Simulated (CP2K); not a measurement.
**C3H8 (propane): r2SCAN/def2-SVP**

What is the energy change on altering one bond length of C3H8 (propane) at r2SCAN/def2-SVP? 

The results are computed with CP2K 2026.2.

**Measured values to compare with.**

NIST CCCBDB quotes, for the gas: dipole moment 0.08 D.

The results are compared with them further down.

**1. The system as given**

The species is C3H8 (11 atoms), meant as a singlet with charge 0. SMILES: `CCC`. The coordinates come from a PBE0-D4/def2-TZVP relaxation.

Bond lengths: C1–C2 1.519 Å, C2–C3 1.519 Å, C1–H4 1.094 Å, C1–H5 1.094 Å, C1–H6 1.093 Å, C2–H7 1.095 Å, C2–H8 1.095 Å, C3–H9 1.093 Å, C3–H10 1.094 Å, C3–H11 1.094 Å. Some angles: C1–C2–C3 112.7°, C1–C2–H7 109.5°, C1–C2–H8 109.5°, C3–C2–H7 109.5°, C3–C2–H8 109.5°, C2–C1–H4 111.1°, C2–C1–H5 111.1°, C2–C1–H6 111.7°, C2–C3–H9 111.7°, C2–C3–H10 111.0°.

**2. The energy at r2SCAN/def2-SVP**

calc.inp reads:

```
&FORCE_EVAL
   METHOD Quickstep
   &DFT
      BASIS_SET_FILE_NAME ./def2_svp.basis
      POTENTIAL_FILE_NAME POTENTIAL
      &QS
         METHOD GAPW
         EPS_DEFAULT 1.0E-10
      &END QS
      &MGRID
         CUTOFF 280
         REL_CUTOFF 50
         NGRIDS 4
      &END MGRID
      &POISSON
         PERIODIC NONE
         POISSON_SOLVER MULTIPOLE
      &END POISSON
      &SCF
         SCF_GUESS ATOMIC
         EPS_SCF 1.0E-07
         MAX_SCF 80
         ADDED_MOS 10
         &DIAGONALIZATION
            ALGORITHM STANDARD
         &END DIAGONALIZATION
         &MIXING
            METHOD DIRECT_P_MIXING
            ALPHA 0.4
         &END MIXING
      &END SCF
      &XC
         &XC_FUNCTIONAL
            &MGGA_X_R2SCAN
            &END MGGA_X_R2SCAN
            &MGGA_C_R2SCAN
            &END MGGA_C_R2SCAN
         &END XC_FUNCTIONAL
      &END XC
      &PRINT
         &MOMENTS
            PERIODIC F
            REFERENCE COM
            MAX_MOMENT 1
         &END MOMENTS
         &MO ON
            ENERGIES T
            OCCUPATION_NUMBERS T
            NDIGITS 6
            &EACH
               QS_SCF 0
            &END EACH
            ADD_LAST NUMERIC
         &END MO
         &LOWDIN ON
         &END LOWDIN
         &HIRSHFELD OFF
         &END HIRSHFELD
         &MO_MOLDEN ON
            NDIGITS 8
         &END MO_MOLDEN
      &END PRINT
   &END DFT
   &SUBSYS
      &CELL
         ABC 10.3 10.2 9.6
         PERIODIC NONE
      &END CELL
      &COORD
         C     -0.832500     0.724300    -0.658500
         C     -0.124000     0.185100     0.572600
         C      0.924300    -0.861400     0.234500
         H     -1.340400    -0.077400    -1.202300
         H     -0.122300     1.189000    -1.348600
         H     -1.581700     1.475200    -0.396800
         H      0.347000     1.012100     1.114700
         H     -0.861000    -0.244700     1.259400
         H      1.423000    -1.237800     1.130800
         H      1.692700    -0.448800    -0.425700
         H      0.475000    -1.715700    -0.280200
      &END COORD
      &TOPOLOGY
         &CENTER_COORDINATES
         &END CENTER_COORDINATES
      &END TOPOLOGY
      &KIND C
         BASIS_SET def2-SVP
         POTENTIAL ALL
         LEBEDEV_GRID 194
         RADIAL_GRID 100
      &END KIND
      &KIND H
         BASIS_SET def2-SVP
         POTENTIAL ALL
         LEBEDEV_GRID 194
         RADIAL_GRID 100
      &END KIND
   &END SUBSYS
&END FORCE_EVAL
&GLOBAL
   PROJECT_NAME calc
   RUN_TYPE ENERGY
   PRINT_LEVEL MEDIUM
&END GLOBAL
```

The run is started by

```
$ OMP_NUM_THREADS=1 cp2k.psmp -i calc.inp > calc.out 2>&1
```

Log:

```text
CP2K| version string:                                       CP2K version 2026.2
[...]
 GLOBAL| Method name                                                        CP2K
[...]
 GLOBAL| Run type                                                         ENERGY
[...]
 DFT| Spin restricted Kohn-Sham (RKS) calculation                            RKS
 DFT| Multiplicity                                                             1
[...]
 DFT| Charge                                                                   0
[...]
 FUNCTIONAL| MGGA_X_R2SCAN:
[...]
 FUNCTIONAL| MGGA_C_R2SCAN:
[...]
 QS| Method:                                                                GAPW
[...]
 QS| Density cutoff [a.u.]:                                                140.0
[...]
 QS| Relative density cutoff [a.u.]:                                        25.0
[...]
                             - Atoms:                                         11
[...]
                             - Spherical basis functions:                     82
[...]
 Number of electrons:                                                         26
[...]
     1 P_Mix/Diag. 0.40E+00    2.9     0.53316609      -119.2634234647 -1.19E+02
[...]
    14 DIIS/Diag.  0.28E-07    2.9     0.00000001      -118.9674208552  3.13E-12
  *** SCF run converged in    14 steps ***
[...]
  Overlap energy of the core charge distribution:               0.00000649823934
  Self energy of the core charge distribution:                -98.62203152810876
  Core Hamiltonian energy:                                    -17.81177348410625
  Hartree energy:                                              40.10356115079540
  Exchange-correlation energy:                                 -8.84433893506649
[...]
                     Mulliken Population Analysis
 #  Atom  Element  Kind  Atomic population                           Net charge
       1     C        1          6.069703                             -0.069703
       2     C        1          6.107228                             -0.107228
       3     C        1          6.069877                             -0.069877
       4     H        2          0.970060                              0.029940
       5     H        2          0.970055                              0.029945
       6     H        2          0.965981                              0.034019
       7     H        2          0.970556                              0.029444
       8     H        2          0.970542                              0.029458
       9     H        2          0.965905                              0.034095
      10     H        2          0.970039                              0.029961
      11     H        2          0.970055                              0.029945
 # Total charge                             26.000000                  0.000000
[...]
  Dipole moment [Debye]
    X= -0.1136651E-01 Y=  0.1693323E-01 Z=  0.5210779E-01  Total=      0.0559567
 ENERGY| Total FORCE_EVAL ( QS ) energy [hartree]           -118.967420855222755
[...]
```

Wall time 42 s (1 thread of Intel Xeon Platinum 8259CL at 2.50GHz (Skylake/Cascade Lake), shared host); peak memory 0.65 GiB.

**3. The distorted shape**

gas.inp reads:

```
&FORCE_EVAL
  METHOD Quickstep
  &DFT
    BASIS_SET_FILE_NAME ./def2_svp.basis
    POTENTIAL_FILE_NAME POTENTIAL
    &QS
      METHOD GAPW
      EPS_DEFAULT 1.0E-10
    &END QS
    &MGRID
      CUTOFF 280
      REL_CUTOFF 50
      NGRIDS 4
    &END MGRID
    &POISSON
      PERIODIC NONE
      POISSON_SOLVER MULTIPOLE
    &END POISSON
    ! self-consistent field
    &SCF
      SCF_GUESS ATOMIC
      EPS_SCF 1.0E-06
      MAX_SCF 30
      &OT
        MINIMIZER DIIS
        PRECONDITIONER FULL_ALL
      &END OT
      &OUTER_SCF
        EPS_SCF 1.0E-06
        MAX_SCF 10
      &END OUTER_SCF
    &END SCF
    ! functional
    &XC
      &XC_FUNCTIONAL
        &MGGA_X_R2SCAN
        &END MGGA_X_R2SCAN
        &MGGA_C_R2SCAN
        &END MGGA_C_R2SCAN
      &END XC_FUNCTIONAL
    &END XC
    &PRINT
      &MOMENTS
        PERIODIC F
        REFERENCE COM
        MAX_MOMENT 1
      &END MOMENTS
      &MO_CUBES
        NLUMO 1
        NHOMO -1
        WRITE_CUBE F
      &END MO_CUBES
      &LOWDIN ON
      &END LOWDIN
      &HIRSHFELD OFF
      &END HIRSHFELD
      &MO_MOLDEN ON
        NDIGITS 8
        NLUMO 1
      &END MO_MOLDEN
    &END PRINT
  &END DFT
  ! atoms, cell and kinds
  &SUBSYS
    &CELL
      ABC 10.9 10.8 9.6
      PERIODIC NONE
    &END CELL
    &COORD
      UNIT bohr
      C     -0.4405292     0.2334908    -1.6400328
      C      0.8983418    -0.7854495     0.6864090
      C      2.8793417    -2.7630479     0.0474926
      H     -1.4003211    -1.2815027    -2.6676659
      H      0.9015543     1.1116465    -2.9441328
      H     -2.9889798     2.7877240    -0.7498433
      H      1.7884028     0.7773540     1.7108295
      H     -0.4943864    -1.5976538     1.9842729
      H      3.8217481    -3.4743408     1.7412541
      H      4.3314072    -1.9833469    -1.2001046
      H      2.0302877    -4.3774410    -0.9251494
    &END COORD
    &TOPOLOGY
      &CENTER_COORDINATES
      &END CENTER_COORDINATES
    &END TOPOLOGY
    &KIND C
      BASIS_SET def2-SVP
      POTENTIAL ALL
      LEBEDEV_GRID 194
      RADIAL_GRID 100
    &END KIND
    &KIND H
      BASIS_SET def2-SVP
      POTENTIAL ALL
      LEBEDEV_GRID 194
      RADIAL_GRID 100
    &END KIND
  &END SUBSYS
&END FORCE_EVAL
&GLOBAL
  PROJECT_NAME gas
  RUN_TYPE ENERGY
  PRINT_LEVEL MEDIUM
&END GLOBAL
```

The run is started by

```
$ OMP_NUM_THREADS=1 cp2k.psmp gas.inp > gas.out
```

Log:

```text
CP2K| version string:                                       CP2K version 2026.2
[...]
 GLOBAL| Method name                                                        CP2K
[...]
 GLOBAL| Run type                                                         ENERGY
[...]
 DFT| Spin restricted Kohn-Sham (RKS) calculation                            RKS
 DFT| Multiplicity                                                             1
[...]
 DFT| Charge                                                                   0
[...]
 FUNCTIONAL| MGGA_X_R2SCAN:
[...]
 FUNCTIONAL| MGGA_C_R2SCAN:
[...]
 QS| Method:                                                                GAPW
[...]
 QS| Density cutoff [a.u.]:                                                140.0
[...]
 QS| Relative density cutoff [a.u.]:                                        25.0
[...]
                             - Atoms:                                         11
[...]
                             - Spherical basis functions:                     82
[...]
 Number of electrons:                                                         26
[...]
     1 OT DIIS     0.15E+00    3.2     0.21935923      -113.3262243561 -1.13E+02
[...]
    21 OT DIIS     0.15E+00    3.5     0.00000056      -118.8455964306 -3.76E-10
  *** SCF run converged in    21 steps ***
[...]
  Overlap energy of the core charge distribution:               0.00000567638338
  Self energy of the core charge distribution:                -98.62203152810876
  Core Hamiltonian energy:                                    -18.17722367644983
  Hartree energy:                                              40.43596873438753
  Exchange-correlation energy:                                 -8.66884835618413
[...]
                     Mulliken Population Analysis
 #  Atom  Element  Kind  Atomic population                           Net charge
       1     C        1          6.119611                             -0.119611
       2     C        1          6.075177                             -0.075177
       3     C        1          6.085765                             -0.085765
       4     H        2          0.940801                              0.059199
       5     H        2          0.940803                              0.059197
       6     H        2          1.051838                             -0.051838
       7     H        2          0.954092                              0.045908
       8     H        2          0.954091                              0.045909
       9     H        2          0.952044                              0.047956
      10     H        2          0.962893                              0.037107
      11     H        2          0.962885                              0.037115
 # Total charge                             26.000000                  0.000000
[...]
  Dipole moment [Debye]
    X=  0.1028222E+01 Y= -0.9857441E+00 Z=  0.2614597E-01  Total=      1.4246456
[...]
 HOMO - LUMO gap [eV] :    4.556166
 ENERGY| Total FORCE_EVAL ( QS ) energy [hartree]           -118.845596430639603
[...]
```

It took 80 s on 1 thread of Intel Xeon Platinum 8259CL at 2.50GHz (Skylake/Cascade Lake), shared host; peak memory 0.76 GiB.

**4. Summary of results**

At r2SCAN/def2-SVP:

| quantity | value |
| --- | --- |
| first shape: total energy | -118.96742 Eh |
| first shape: dipole moment | 0.06 D |
| first shape: HOMO energy | -7.95 eV |
| first shape: LUMO energy | 1.88 eV |
| first shape: HOMO–LUMO gap | 9.83 eV |
| distorted shape: total energy | -118.84560 Eh |
| distorted shape: dipole moment | 1.42 D |
| distorted shape: HOMO energy | -6.74 eV |
| distorted shape: LUMO energy | -2.19 eV |
| distorted shape: HOMO–LUMO gap | 4.56 eV |
| energy change with the C1–H6 bond stretched from 1.093 to 1.967 Å | 3.315 eV |

What this shows: With the C1–H6 bond stretched from 1.093 to 1.967 Å the energy rises by 3.32 eV (76 kcal/mol). The first shape isn't relaxed at this level, so the change isn't measured from a minimum. A restricted reference can't describe the breaking bond well at this length. The measured dipole moment is 0.08 D (NIST CCCBDB); the computed value is 0.02 D (30 %) too low.
